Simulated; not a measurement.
ZrB2 (P6/mmm): measured values beside static-lattice DFT from the program (plane waves, PAW), each functional on its own relaxed cell.

Basis and source of the measured values:
- a, c, C11, C12, C13, C33: room temperature; as given in Yanhui Zhang, Alessandro Lunghi, Stefano Sanvito, Acta Materialia (2020), arXiv:1911.03307
- ΔH_f: room temperature; 298 K; as given in Amanda Wang, Ryan Kingsbury, Matthew McDermott et al., Scientific Reports (2021), doi:10.1038/s41598-021-94550-5

```
quantity        measured    LDA    PBE  PBEsol  r²SCAN
--------------  --------  -----  -----  ------  ------
a (Å)              3.170  3.133  3.171   3.155   3.167
c (Å)              3.532  3.489  3.542   3.507   3.552
C11 (GPa)            568    606    563     587     579
C12 (GPa)           57.0   59.7   55.3    56.1    53.4
C13 (GPa)            121    137    120     129     120
C33 (GPa)            441    472    432     454     442
ΔH_f (eV/atom)     -1.11  -1.08  -1.02   -1.08   -1.07
```

Where the basis is not the static lattice, differences also hold thermal and zero-point effects, which the calculations leave out.

All cells were relaxed under the symmetry of their starts (and spin orders); stability against distortions was not tested throughout. Rows with no word on spin ran without spin polarisation. Scalar-relativistic: spin–orbit coupling is off unless named, which matters more the heavier the elements.

Potentials: the later of the program's two PAW sets.

The program is a plane-wave DFT code.

Formation energies count from the lowest solids of the elements computed at the same level, not from gases.
